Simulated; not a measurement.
Si₂W (MoSi2 or CaC2 type, I4/mmm), PBEsol (plane waves, PAW), all energies at zero smearing, with the estimated change up to a 700 eV cutoff added, with one set of potentials and settings (totals compare only within such a set). Cell of 3 atoms (2 Si, 1 W): -11501.914 eV.

```json
[
 {"element": "Si", "reference phase": "Fd-3m, 2 atoms in the cell", "E (eV/atom)": "-621.4938"},
 {"element": "W", "reference phase": "Im-3m, 1 atoms in the cell", "E (eV/atom)": "-10257.5790"}
]
```

Formation energy per atom, worked out: (-11501.914 − 2×(-621.4938) − 1×(-10257.5790))/3 = -0.449 eV/atom (-43 kJ per mol of atoms), at 0 K, without zero-point energy or fitted corrections.

Measured, for comparison: ΔH_f (eV/atom) -0.28 [room temperature; 298 K; as given in Amanda Wang, Ryan Kingsbury, Matthew McDermott et al., Scientific Reports (2021), doi:10.1038/s41598-021-94550-5] against -0.45. The calculation is for a static lattice.

The PBEsol relaxation kept the symmetry of its start. The run is not spin-polarised. The references are the lowest solids computed at this level, not always the standard phases. Spin–orbit coupling is left out wherever it is not named.

Potentials: the earlier of the program's two PAW sets. The files were generated under PBE; for other functionals the program regenerates the frozen cores, and for LDA and PBEsol the local potential too.
